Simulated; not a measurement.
# Al₂NH (singlet): correlated methods under varied settings at a displaced geometry (v1)

Aim: run Al₂NH (singlet) at one geometry under a spread of methods and options, and see what each costs and gives.

Method: the settings change from run to run; program: unnamed code, Gaussian basis.

18 further runs of the same task are left out: 11 that didn't finish, 7 set aside as unsound or not needed.

### 1 The system

The geometry is a PBE0/def2-TZVP stationary point (not a proven minimum) with its atoms shifted at random (size 0.040 Å).

4 atoms, charge 0, spin multiplicity 1.

Atoms are counted from 1 here; the program's logs count them from 0.

Bond lengths: Al2–N3 1.596 Å, N3–H4 1.037 Å. Angles: Al2–N3–H4 170.7°.

### 2 CCSD(T)/cc-pVDZ

in.yaml

```yaml
crystal:
  periodic: [false, false, false]
  atoms:
    - {symbol: Al, position_ang: [0.002337, -0.001845, -3.108379]}
    - {symbol: Al, position_ang: [0.001504, -0.017987, -0.370134]}
    - {symbol: N, position_ang: [0.049468, 0.041323, 1.224348]}
    - {symbol: H, position_ang: [-0.053309, -0.021491, 2.254165]}
basis:
  gaussian: {orbitals: cc-pVDZ}
magnetization: {spin_polarized: false}
hamiltonian: {xc: {name: B3LYP}}
correlation: {method: ccsd_t, electrons: outside_noble_gas}
```

Started as:

```bash
$ dft run in.yaml --threads 1 --pin off --events-out ev --progress --plain --max-ram 2393MiB
```

What it wrote:

```text
Functional definition: B3LYP
  name "B3LYP"
  cite "Stephens, Devlin, Chabalowski & Frisch, J. Phys. Chem. 98, 11623 (1994) doi:10.1021/j100096a001"
  cite "Becke, Phys. Rev. A 38, 3098 (1988) doi:10.1103/PhysRevA.38.3098"
  cite "Lee, Yang & Parr, Phys. Rev. B 37, 785 (1988) doi:10.1103/PhysRevB.37.785"
  cite "Vosko, Wilk & Nusair, Can. J. Phys. 58, 1200 (1980) doi:10.1139/p80-159"
  parameter a0 = 0.2
  parameter ax = 0.72
  parameter ac = 0.81
  exchange = (1 - a0 - ax)*slater_x + ax*b88_x + a0*exact_x
  correlation = (1 - ac)*vwn_rpa_c + ac*lyp_c
544 factors; integrals over basis functions are off by at most 1.5e-3 eV
mean field evaluation 1: about -14683.6678 eV, gradient 7.8e1 eV
mean field evaluation 2: about -14683.7072 eV, gradient 7.8e1 eV
mean field evaluation 4: about -14694.3359 eV, gradient 2.3e1 eV
mean field evaluation 8: about -14699.0208 eV, gradient 2.1e0 eV
mean field evaluation 16: about -14699.0586 eV, gradient 2.9e-4 eV
mean field evaluation 32: about -14644.4537 eV, gradient 5.3e1 eV
mean field -14699.05860340 eV, -540.1804402952 hartree, gradient 4.4e-6 eV, S^2 0.000000; 0 other end points of the search recorded, 0 dependent functions left out
11 core orbitals not correlated: weight in the atoms' cores, before any rotation towards them, 1.000 or more for the frozen orbitals, at most 0.000 for the correlated occupied ones
reference -14660.64873845 eV, -538.7689037935 hartree; 6, 6 occupied and 38, 38 virtual orbitals, 544 factors
second order -8.30864300 eV of doubles, -0.32972941 eV of singles
cycle   1  -7.88573333 eV  change    7.4e-1 eV  update   2.2e-1
cycle   2  -8.40847195 eV  change   -5.2e-1 eV  update   1.7e-1
cycle   3  -8.61604575 eV  change   -2.1e-1 eV  update   2.9e-2
cycle   4  -8.65408025 eV  change   -3.8e-2 eV  update   1.6e-2
cycle   5  -8.65213459 eV  change    1.9e-3 eV  update   5.4e-3
cycle   6  -8.65771465 eV  change   -5.6e-3 eV  update   3.1e-3
cycle   7  -8.65797679 eV  change   -2.6e-4 eV  update   1.1e-3
cycle   8  -8.65768399 eV  change    2.9e-4 eV  update   6.8e-4
cycle   9  -8.65801952 eV  change   -3.4e-4 eV  update   3.6e-4
cycle  10  -8.65818160 eV  change   -1.6e-4 eV  update   1.1e-4
cycle  11  -8.65813812 eV  change    4.3e-5 eV  update   5.5e-5
cycle  12  -8.65816771 eV  change   -3.0e-5 eV  update   3.1e-5
cycle  13  -8.65817431 eV  change   -6.6e-6 eV  update   9.6e-6
perturbative correction -0.47173892 eV, -0.0173360856 hartree
Total energy: -14669.77865168 eV, -539.1044219163 hartree
```

It took 4 s on 1 thread of Intel Xeon at 2.50GHz, shared host.

From the report: correlation -9.1299 eV; T1 0.018; largest double amplitude 0.07. The orbitals are Kohn-Sham ones, so correlation energy and T1 don't compare with those on Hartree-Fock orbitals.

### 3 BCCD on RHF/6-31++G**

in.yaml: that of step 2 with these lines changed.

```diff
@@ -8,5 +8,5 @@
 basis:
-  gaussian: {orbitals: cc-pVDZ}
+  gaussian: {orbitals: "6-31++G**"}
 magnetization: {spin_polarized: false}
-hamiltonian: {xc: {name: B3LYP}}
-correlation: {method: ccsd_t, electrons: outside_noble_gas}
+correlation: {method: bccd, electrons: valence}
+output: {forces: true}
```

Same command.

What it wrote:

```text
Functional definition: HF
  name "HF"
  cite "Fock, Z. Phys. 61, 126 (1930) doi:10.1007/BF01340294"
  parent pbe
  exchange = exact_x
  correlation = 0
595 factors; integrals over basis functions are off by at most 7.3e-4 eV
mean field evaluation 1: about -14650.7231 eV, gradient 5.8e1 eV
mean field evaluation 2: about -14650.7455 eV, gradient 5.8e1 eV
mean field evaluation 4: about -14657.8190 eV, gradient 2.3e1 eV
mean field evaluation 8: about -14660.6291 eV, gradient 4.0e-1 eV
mean field evaluation 16: about -14650.7231 eV, gradient 5.8e1 eV
mean field evaluation 32: about -14658.0901 eV, gradient 9.2e0 eV
mean field evaluation 64: about -14652.0728 eV, gradient 8.9e0 eV
mean field evaluation 96: about -14649.5123 eV, gradient 4.2e-2 eV
mean field evaluation 128: about -14655.6875 eV, gradient 1.4e0 eV
mean field -14660.63068833 eV, -538.7682404639 hartree, gradient 1.7e-6 eV, S^2 0.000000; 2 other end points of the search recorded, 0 dependent functions left out; unrestricted orbitals would lower it
11 core orbitals not correlated: weight in the atoms' cores, before any rotation towards them, 1.000 or more for the frozen orbitals, at most 0.000 for the correlated occupied ones
reference -14660.63068833 eV, -538.7682404639 hartree; 6, 6 occupied and 54, 54 virtual orbitals, 595 factors
second order -7.57540341 eV of doubles, -0.00000000 eV of singles
cycle   1  -7.67749857 eV  change   -1.0e-1 eV  update   1.4e-1
cycle   2  -7.99641493 eV  change   -3.2e-1 eV  update   6.7e-2
cycle   3  -8.17607677 eV  change   -1.8e-1 eV  update   4.3e-2
cycle   4  -8.17687282 eV  change   -8.0e-4 eV  update   1.5e-2
cycle   5  -8.17062116 eV  change    6.3e-3 eV  update   6.6e-3
cycle   6  -8.17216302 eV  change   -1.5e-3 eV  update   3.3e-3
cycle   7  -8.17159681 eV  change    5.7e-4 eV  update   2.1e-3
cycle   8  -8.17023440 eV  change    1.4e-3 eV  update   7.3e-4
cycle   9  -8.16992768 eV  change    3.1e-4 eV  update   2.6e-4
cycle  10  -8.17000989 eV  change   -8.2e-5 eV  update   1.4e-4
cycle  11  -8.16992300 eV  change    8.7e-5 eV  update   6.1e-5
cycle  12  -8.16992579 eV  change   -2.8e-6 eV  update   2.7e-5
cycle  13  -8.16993167 eV  change   -5.9e-6 eV  update   1.6e-5
cycle  14  -8.16991954 eV  change    1.2e-5 eV  update   7.2e-6
cycle  15  -8.16992582 eV  change   -6.3e-6 eV  update   4.0e-6
cycle  16  -8.16992804 eV  change   -2.2e-6 eV  update   2.2e-6
the calculation of the forces begins
Total energy: -14668.80061637 eV, -539.0684797816 hartree
Atom 0 at     0.002337    -0.001845    -3.108379 Å, force     0.012590     0.008802    -0.016854 eV/Å
Atom 1 at     0.001504    -0.017987    -0.370134 Å, force    -0.056020    -0.083158    -2.697825 eV/Å
Atom 2 at     0.049468     0.041323     1.224348 Å, force    -0.203202    -0.084110     4.257484 eV/Å
Atom 3 at    -0.053309    -0.021491     2.254165 Å, force     0.246632     0.158465    -1.542805 eV/Å
Dipole moment:    -0.053312    -0.046080    -1.049272 e Å
```

Wall time 12 s (1 thread of Intel Xeon at 2.50GHz, shared host).

From the report: correlation -8.1699 eV; largest double amplitude 0.06.

### 4 HF/cc-pVDZ

in.yaml: that of step 3 with these lines changed.

```diff
@@ -8,5 +8,5 @@
 basis:
-  gaussian: {orbitals: "6-31++G**"}
+  gaussian: {orbitals: cc-pVDZ}
 magnetization: {spin_polarized: false}
-correlation: {method: bccd, electrons: valence}
-output: {forces: true}
+hamiltonian: {xc: hf}
+output: {orbitals: {seedname: orbitals}}
```

Same command.

What it wrote:

```text
Functional definition: HF
  name "HF"
  cite "Fock, Z. Phys. 61, 126 (1930) doi:10.1007/BF01340294"
  parent pbe
  exchange = exact_x
  correlation = 0
544 factors; integrals over basis functions are off by at most 1.5e-3 eV
mean field evaluation 1: about -14652.7791 eV, gradient 5.2e1 eV
mean field evaluation 2: about -14652.7812 eV, gradient 5.2e1 eV
mean field evaluation 4: about -14659.7096 eV, gradient 1.5e1 eV
mean field evaluation 8: about -14661.1827 eV, gradient 2.3e-1 eV
mean field -14661.18349884 eV, -538.7885558752 hartree, gradient 1.6e-5 eV, S^2 0.000000; 0 other end points of the search recorded, 0 dependent functions left out
reference -14661.18349884 eV, -538.7885558752 hartree; 17, 17 occupied and 38, 38 virtual orbitals, 544 factors
Total energy: -14661.18349884 eV, -538.7885558752 hartree
```

Wall time 0.97 s (1 thread of Intel Xeon at 2.50GHz, shared host).

### 5 CCSD/cc-pVDZ

in.yaml: that of step 4 with these lines changed.

```diff
@@ -10,3 +10,4 @@
 magnetization: {spin_polarized: false}
-hamiltonian: {xc: hf}
-output: {orbitals: {seedname: orbitals}}
+hamiltonian: {xc: {name: PBE0}}
+correlation: {method: ccsd, electrons: outside_noble_gas}
+output: {forces: true}
```

Same command.

What it wrote:

```text
Functional definition: PBE0
  name "PBE0"
  cite "Adamo & Barone, J. Chem. Phys. 110, 6158 (1999) doi:10.1063/1.478522"
  cite "Perdew, Burke & Ernzerhof, Phys. Rev. Lett. 77, 3865 (1996) doi:10.1103/PhysRevLett.77.3865"
  parent pbe
  parameter a = 0.25
  parameter kappa = 0.804
  parameter beta = 0.06672455060314922
  exchange = (1 - a)*pbe_x(kappa = kappa, mu = beta*pi^2/3) + a*exact_x
  correlation = pbe_c(beta = beta)
544 factors; integrals over basis functions are off by at most 1.5e-3 eV
mean field evaluation 1: about -14676.0510 eV, gradient 7.3e1 eV
mean field evaluation 2: about -14676.0959 eV, gradient 7.3e1 eV
mean field evaluation 4: about -14686.7297 eV, gradient 1.9e1 eV
mean field evaluation 8: about -14689.8843 eV, gradient 1.2e0 eV
mean field evaluation 16: about -14689.9035 eV, gradient 3.2e-4 eV
mean field evaluation 32: about -14635.3865 eV, gradient 5.4e1 eV
mean field -14689.90345942 eV, -539.8439949597 hartree, gradient 4.2e-6 eV, S^2 0.000000; 0 other end points of the search recorded, 0 dependent functions left out
11 core orbitals not correlated: weight in the atoms' cores, before any rotation towards them, 1.000 or more for the frozen orbitals, at most 0.000 for the correlated occupied ones
reference -14660.77341135 eV, -538.7734854380 hartree; 6, 6 occupied and 38, 38 virtual orbitals, 544 factors
second order -8.21337192 eV of doubles, -0.25436821 eV of singles
cycle   1  -7.83764991 eV  change    6.1e-1 eV  update   2.1e-1
cycle   2  -8.33176530 eV  change   -4.9e-1 eV  update   1.5e-1
cycle   3  -8.53100712 eV  change   -2.0e-1 eV  update   3.0e-2
cycle   4  -8.56515433 eV  change   -3.4e-2 eV  update   1.5e-2
cycle   5  -8.56174281 eV  change    3.4e-3 eV  update   4.8e-3
cycle   6  -8.56640050 eV  change   -4.7e-3 eV  update   2.4e-3
cycle   7  -8.56653979 eV  change   -1.4e-4 eV  update   8.4e-4
cycle   8  -8.56615572 eV  change    3.8e-4 eV  update   4.8e-4
cycle   9  -8.56634708 eV  change   -1.9e-4 eV  update   2.6e-4
cycle  10  -8.56646933 eV  change   -1.2e-4 eV  update   9.4e-5
cycle  11  -8.56643425 eV  change    3.5e-5 eV  update   5.0e-5
cycle  12  -8.56645634 eV  change   -2.2e-5 eV  update   2.8e-5
cycle  13  -8.56646515 eV  change   -8.8e-6 eV  update   8.4e-6
cycle  14  -8.56646179 eV  change    3.4e-6 eV  update   4.3e-6
cycle  15  -8.56646318 eV  change   -1.4e-6 eV  update   1.6e-6
the calculation of the forces begins
Total energy: -14669.33987453 eV, -539.0882971532 hartree
Atom 0 at     0.002337    -0.001845    -3.108379 Å, force     0.009009     0.005059    -0.121793 eV/Å
Atom 1 at     0.001504    -0.017987    -0.370134 Å, force    -0.049734    -0.077078    -2.787554 eV/Å
Atom 2 at     0.049468     0.041323     1.224348 Å, force    -0.175612    -0.068934     4.112052 eV/Å
Atom 3 at    -0.053309    -0.021491     2.254165 Å, force     0.216337     0.140953    -1.202704 eV/Å
Dipole moment:    -0.044107    -0.036897    -0.822775 e Å
```

Wall time 9 s (1 thread of Intel Xeon at 2.50GHz, shared host).

From the report: correlation -8.5665 eV; T1 0.015; largest double amplitude 0.07. The orbitals are Kohn-Sham ones, so correlation energy and T1 don't compare with those on Hartree-Fock orbitals.

### 6 CCSD(T) on RHF/cc-pVDZ

in.yaml: that of step 5 with these lines changed.

```diff
@@ -10,4 +10,4 @@
 magnetization: {spin_polarized: false}
-hamiltonian: {xc: {name: PBE0}}
-correlation: {method: ccsd, electrons: outside_noble_gas}
-output: {forces: true}
+correlation: {method: ccsd_t, electrons: all, diis_vectors: 2}
+accuracy: high
+scf: {omitted_lower_state_checks: [cluster_reference]}
```

The command is unchanged.

What it wrote:

```text
Functional definition: HF
  name "HF"
  cite "Fock, Z. Phys. 61, 126 (1930) doi:10.1007/BF01340294"
  parent pbe
  exchange = exact_x
  correlation = 0
these checks for a lower state are left out or cut short: cluster_reference
1099 factors; integrals over basis functions are off by at most 3.2e-9 eV
mean field evaluation 1: about -14652.7757 eV, gradient 5.2e1 eV
mean field evaluation 2: about -14652.7816 eV, gradient 5.2e1 eV
mean field evaluation 4: about -14659.7111 eV, gradient 1.5e1 eV
mean field evaluation 8: about -14661.1829 eV, gradient 2.3e-1 eV
mean field -14661.18362155 eV, -538.7885603848 hartree, gradient 2.5e-8 eV, S^2 0.000000; 0 other end points of the search recorded, 0 dependent functions left out; unrestricted orbitals would lower it
reference -14661.18362155 eV, -538.7885603848 hartree; 17, 17 occupied and 38, 38 virtual orbitals, 1099 factors
second order -7.95709554 eV of doubles, -0.00000000 eV of singles
cycle   1  -8.02497235 eV  change   -6.8e-2 eV  update   1.6e-1
cycle   2  -8.40666154 eV  change   -3.8e-1 eV  update   7.1e-2
cycle   3  -8.59650899 eV  change   -1.9e-1 eV  update   4.6e-2
cycle   4  -8.58764364 eV  change    8.9e-3 eV  update   1.6e-2
cycle   5  -8.61043248 eV  change   -2.3e-2 eV  update   1.2e-2
cycle   6  -8.61415426 eV  change   -3.7e-3 eV  update   5.1e-3
cycle   7  -8.61035567 eV  change    3.8e-3 eV  update   2.1e-3
cycle   8  -8.60896955 eV  change    1.4e-3 eV  update   1.6e-3
cycle   9  -8.60739514 eV  change    1.6e-3 eV  update   6.6e-4
cycle  10  -8.60707009 eV  change    3.3e-4 eV  update   4.1e-4
cycle  11  -8.60655026 eV  change    5.2e-4 eV  update   2.2e-4
cycle  12  -8.60657531 eV  change   -2.5e-5 eV  update   1.3e-4
cycle  13  -8.60649041 eV  change    8.5e-5 eV  update   7.8e-5
cycle  14  -8.60645987 eV  change    3.1e-5 eV  update   5.5e-5
cycle  15  -8.60645265 eV  change    7.2e-6 eV  update   3.4e-5
cycle  16  -8.60643394 eV  change    1.9e-5 eV  update   2.3e-5
cycle  17  -8.60642967 eV  change    4.3e-6 eV  update   1.6e-5
cycle  18  -8.60642413 eV  change    5.5e-6 eV  update   1.0e-5
cycle  19  -8.60642252 eV  change    1.6e-6 eV  update   7.3e-6
cycle  20  -8.60642179 eV  change    7.3e-7 eV  update   4.8e-6
cycle  21  -8.60642010 eV  change    1.7e-6 eV  update   3.5e-6
cycle  22  -8.60642057 eV  change   -4.7e-7 eV  update   2.4e-6
cycle  23  -8.60641965 eV  change    9.2e-7 eV  update   1.7e-6
cycle  24  -8.60641975 eV  change   -9.5e-8 eV  update   1.1e-6
cycle  25  -8.60641977 eV  change   -2.3e-8 eV  update   7.3e-7
cycle  26  -8.60641957 eV  change    2.0e-7 eV  update   4.9e-7
cycle  27  -8.60641985 eV  change   -2.8e-7 eV  update   3.7e-7
cycle  28  -8.60641975 eV  change    9.9e-8 eV  update   2.9e-7
cycle  29  -8.60641967 eV  change    7.6e-8 eV  update   1.8e-7
cycle  30  -8.60641977 eV  change   -9.5e-8 eV  update   1.3e-7
cycle  31  -8.60641970 eV  change    7.2e-8 eV  update   8.5e-8
cycle  32  -8.60641971 eV  change   -1.1e-8 eV  update   6.5e-8
cycle  33  -8.60641796 eV  change    1.8e-6 eV  update   3.0e-7
cycle  34  -8.60641768 eV  change    2.7e-7 eV  update   1.3e-7
cycle  35  -8.60641749 eV  change    1.9e-7 eV  update   7.8e-8
cycle  36  -8.60641740 eV  change    8.6e-8 eV  update   3.5e-8
cycle  37  -8.60641741 eV  change   -1.0e-8 eV  update   2.6e-8
cycle  38  -8.60641740 eV  change    1.6e-8 eV  update   1.8e-8
cycle  39  -8.60641740 eV  change   -7.5e-9 eV  update   1.2e-8
cycle  40  -8.60641741 eV  change   -4.1e-9 eV  update   9.5e-9
cycle  41  -8.60641741 eV  change    2.8e-9 eV  update   6.0e-9
cycle  42  -8.60641741 eV  change   -3.6e-9 eV  update   4.8e-9
cycle  43  -8.60641741 eV  change    1.1e-9 eV  update   3.3e-9
perturbative correction -0.41474188 eV, -0.0152414828 hartree
Total energy: -14670.20478084 eV, -539.1200818737 hartree
Checks for a lower state left out: cluster_reference
```

Run time: 22 s. Hardware: 1 thread of Intel Xeon at 2.50GHz, shared host.

From the report: correlation -9.0212 eV; T1 0.021; largest double amplitude 0.07.

[end of part 1 of 2]
